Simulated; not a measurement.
## bcc Rb

Method: r²SCAN (PAW).

Run with plane-wave cutoff 600 eV, 16×16×16 k mesh, Fermi–Dirac smearing 0.073 eV (set by the program), scalar-relativistic PAW data made under PBE.

Cell: measured lattice: a = 5.699 Å, b = 5.699 Å, c = 5.699 Å, α = 90.00°, β = 90.00°, γ = 90.00°.

```yaml
elastic constant C11: 3.33 GPa
elastic constant C12: 2.67 GPa
elastic constant C44: 1.93 GPa
Voigt–Reuss–Hill bulk modulus: 2.89 GPa
polycrystal shear modulus (Hill average): 0.97 GPa
young_modulus: 2.6 GPa
poisson_ratio: 0.349
```

Measured, for comparison: elastic constant C11 3.41 GPa, elastic constant C12 2.87 GPa, elastic constant C44 2.21 GPa (temperature not stated, no zero-point or thermal correction; as tabulated in arXiv:1601.06701). Computed (rounded) less measured: elastic constant C11 -2 %, elastic constant C12 -7 %, elastic constant C44 -13 %.

Note: the cell isn't this level's own, so it is under some stress, which shifts stiffness and frequencies.

Elastic constants are with the ions relaxed.

Computed values are for the static lattice.

The result took about 7 core-minutes (a rough figure).
